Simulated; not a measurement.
**Ladder of methods for the Γ–Γ gap of fluorite BaF₂**

Reference value: 11 eV (measured, temperature not stated, no zero-point or thermal correction; as tabulated in Cadelano and Cappellini (2011), arXiv:1107.5962).

| level (code) | value (eV) |
|---|---|
| LDA+SOC | 6.51 |
| PBE+SOC | 6.88 |
| RPBE | 7.22 |
| r²SCAN+SOC | ? |
| B3LYP (VWN-RPA form) | 9.11 |
| PBE0 | ? |
| Hartree–Fock | 17.82 |

**Question.** Fill in the missing entries.

**Answer.** 
- r²SCAN+SOC, value (eV): 7.46
- PBE0, value (eV): 9.63

Differences against the reference: LDA+SOC -4.49 eV, PBE+SOC -4.12 eV, RPBE -3.78 eV, r²SCAN+SOC -3.54 eV, B3LYP (VWN-RPA form) -1.89 eV, PBE0 -1.37 eV, Hartree–Fock +6.82 eV.

Nearest, and too close to rank with a margin of 0.77 eV (twice that across the reference) picked here for doubts on the reference and the settings, and for temperature and zero-point motion: PBE0 (-1.37 eV), B3LYP (VWN-RPA form) (-1.89 eV). Farthest off: Hartree–Fock (+6.82 eV).

Density-functional values are differences of (generalised) Kohn–Sham levels of a static lattice; semilocal ones lie below quasiparticle gaps as a rule. Measured values hold zero-point and thermal shifts unless a correction is named. Levels without +SOC have no spin–orbit coupling; where heavier elements are present it shifts gaps, mostly down, and can invert bands.  Values are at the measured cell. Cutoffs and k meshes differ between the levels. The program's density-functional and Hartree–Fock values are scalar-relativistic unless marked +SOC, with PAW data made under PBE.

Differences are worked out from the printed values.
